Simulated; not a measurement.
# Data sheet: CsPbCl$_{3}$ (DFT)

CsPbCl$_{3}$:
```
CELL_PARAMETERS angstrom
      5.61553     0.00000     0.00000
      0.00000     5.61553     0.00000
      0.00000     0.00000     5.61553
ATOMIC_POSITIONS crystal
  Cs 0.50000 0.50000 0.50000
  Pb 0.00000 0.00000 0.00000
  Cl 0.00000 0.00000 0.50000
  Cl 0.50000 0.00000 0.00000
  Cl 0.00000 0.50000 0.00000
```

Space group Pm-3m (No. 221), cubic perovskite; conventional cell a = b = c = 5.616 Å, α = β = γ = 90.00°.

Method: PBEsol (plane waves, PAW). Geometry: relaxed at this level of theory. Other levels are named where they apply.

Cell and energy:

```yaml
volume_per_atom: 35.42 Å³
density: 4.19 g/cm³
Formation energy from the elements (no fitted shifts): -1.49 eV/atom
```

Electronic structure:

```yaml
band_gap: 1.83 eV (direct)
valence_band_maximum: at R
conduction_band_minimum: at R
Electron effective mass with spin–orbit coupling: 0.13 mₑ (isotropic)
hole_effective_mass: 0.17 mₑ (isotropic)
Hole effective mass with spin–orbit coupling: 0.12 mₑ (isotropic)
HSE06 gap on the PBEsol cell: 2.60 eV
Gap with spin–orbit coupling: 0.60 eV
```

Mechanics:

```yaml
Bulk modulus (Birch–Murnaghan fit): 24.9 GPa
Pressure derivative B′: 4.7
Elastic constants (relaxed ions, GPa): C11 = 58.8, C12 = 8.0, C44 = 4.7
mechanical_stability: stable (all eigenvalues of C positive)
hill_bulk_and_shear_moduli: 24.9 and 10.0 GPa
Young's modulus: 26.5 GPa
Poisson's ratio: 0.32
debye_temperature_from_the_elastic_constants: 157 K
```

Phonons:

```yaml
Highest zone-centre frequency (without LO–TO term): 138 cm⁻¹
zone_centre_stability: unstable, softest mode 20i cm⁻¹
```

Measured values beside these (the calculation is for a static lattice, so differences also hold thermal and zero-point effects unless the basis says static lattice):

| quantity | measured | PBEsol | basis and source |
|---|---|---|---|
| a (Å) | 5.605 | 5.616 | high temperature; as given in Roberto L. Moreira, Anderson Dias, Journal of Physics and Chemistry of Solids (2007), arXiv:cond-mat/0703451 |

This is a known high-temperature phase of the composition, computed here at zero pressure and temperature. Symmetry was held in the PBEsol relaxation; phonons show weakly imaginary modes. The references are the lowest solids computed at this level, not always the standard phases (solids in place of the gases). Spin–orbit coupling is left out wherever it is not named.

Potentials: the later of the program's two PAW sets.
